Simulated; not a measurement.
CdGeAs2:
```xyz
8
Lattice="-2.9369 2.9369 5.6128 2.9369 -2.9369 5.6128 2.9369 2.9369 -5.6128" Properties=species:S:1:pos:R:3 pbc="T T T"
Cd     2.9369     0.0000     2.8064
Cd     0.0000     0.0000     5.6128
Ge     0.0000     0.0000     0.0000
Ge     0.0000     2.9369     2.8064
As     1.3277     4.4054     1.4032
As     1.4685     1.6093     4.2096
As     1.6093    -1.4685     7.0160
As     1.4685     1.3277    -1.4032
```

This is the LDA-relaxed structure.

### Question
All from plane-wave PAW LDA, unless another level is named. Estimate the electronic character.

### Answer
no gap, with almost no states at the Fermi level (zero-gap or semimetallic).

### Question
Give the formation energy from the elements (no fitted shifts).

### Answer
-0.051 eV/atom.

Space group I-42d (chalcopyrite). Symmetry was held in the LDA relaxation; of distortions, only those at the zone centre were tested. The measured gap is 0.57 eV (direct; temperature not stated; as given in Sergey N. Rashkeev, Sukit Limpijumnong, Walter R. L. Lambrecht, Physical review. B, Condensed matter (1999), arXiv:cond-mat/9809378), which this level misses. The references are the lowest solids computed at this level, not always the standard phases. Spin–orbit coupling is left out wherever it is not named.

Potentials: the later of the program's two PAW sets.
